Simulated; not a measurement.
# How hard is it to compress?

A comparison from first-principles data. Bulk modulus and its pressure derivative give the pressure that a small compression needs; a soft, simple solid makes a sensitive pressure gauge, a stiff one a good anvil or seat.

MgO serves as the reference. Hydrostatic compression by 5 % of the volume (V₀/V = 1.0526), no change of phase.

Levels of theory: B₀, B₀′: r²SCAN, Birch–Murnaghan fit of energy against volume; volume per atom: r²SCAN, relaxed cell.

Working rules: linear estimate = B₀ × compression; P = (B₀/B₀′)[(V₀/V)^B₀′ − 1]; modulus under load = B₀ + B₀′P; relative pressure = P/P_ref.

| crystal | B₀ (GPa) | B₀′ | V (Å³/atom) | measured B₀ (GPa) | linear estimate (GPa) | Murnaghan pressure (GPa) | modulus there (GPa) | pressure (relative) |
|---|---|---|---|---|---|---|---|---|
| MgO (rock salt), reference | 167 | 4.1 | 9.29 | 170 | 8.4 | 9.527 | 206 | 1.00 |
| CdSe (zinc blende) | 51.5 | 4.6 | 28.84 | – | 2.6 | 2.977 | 65.2 | 0.31 |
| InSb (zinc blende) | 43.5 | 4.8 | 35.22 | 46.1 | 2.2 | 2.528 | 55.6 | 0.27 |
| Li3Ga2 (R-3m, hR5) | 41.9 | 4.1 | 14.88 | – | 2.1 | 2.390 | 51.7 | 0.25 |
| Li3In2 (R-3m, hR5) | 33.8 | 4.1 | 18.95 | – | 1.7 | 1.928 | 41.7 | 0.20 |

Runs started from generated or typed cells of the structure named: MgO; CdSe; InSb. Not checked to be the ambient phase: Li3Ga2 (R-3m, hR5); Li3In2 (R-3m, hR5). Spin–orbit coupling is left out unless named.

The steps for Li3In2 (R-3m, hR5):

- linear estimate: 33.8 × 5/100 = 1.7 GPa
- P = (33.8/4.1) × (1.0526^4.1 − 1) = 1.928 GPa
- modulus there: 33.8 + 4.1 × 1.928 = 41.7 GPa
- relative pressure: 1.928/9.527 = 0.20

In order of relative pressure, highest first: MgO (1.00 ± 0.051), CdSe (0.31 ± 0.016), InSb (0.27 ± 0.014) ≈ Li3Ga2 (R-3m, hR5) (0.25 ± 0.013), Li3In2 (R-3m, hR5) (0.20 ± 0.010). The ± follows from allowances picked for this note (B₀ 5 %, B₀′ 0.4), carried to first order and added in quadrature, each row's own inputs moving alone; ≈ joins neighbours closer than their two ± added in quadrature. The rule is applied to the unrounded ratios of the pressures in the table.

B₀, computed minus measured: MgO −2 %, InSb −6 %.

B₀′ is the least certain number of such a fit, often by half a unit. Where several phases of a formula are at hand, those over 0.1 eV/atom above the lowest were not drawn (by r²SCAN where it compared them, else by the largest value; a layered or molecular lowest phase counts only with a dispersion term); other phases could lie lower still. Rows were sampled with a lean to familiar crystals, related or not, whatever their agreement with measurement; tables with many equal figures were not kept. Limits of the draw: no layered crystals, B₀′ of 2 to 8; no unfamiliar magnets, and cubic perovskites only if shown or known to be stable. As a rule kept out of such tables: 4f compounds, open-shell compounds run without a Hubbard term, cells found unstable in the tests at hand, cells close to a higher symmetry, and runs set to a pressure or over 12 % in volume from the crystal's fullest run. A dash marks a value that is not given here.

A measured value of the kinds listed is shown where the reference table holds a checked lead value of that kind for the structure, not marked there as doubtful, approximate or recalled, whatever its agreement with ours; values from the Materials Project, the COD, web pages and sources after 2024 are not used, and direct gaps only where our runs find the gap direct. Sources of the measured entries: MgO B₀ (static lattice; 0 K value with the zero-point phonon effect removed), InSb B₀ (static lattice; 0 K value with the zero-point phonon effect removed), as given in Mejia-Rodriguez et al. 2018, arXiv:1807.09216.
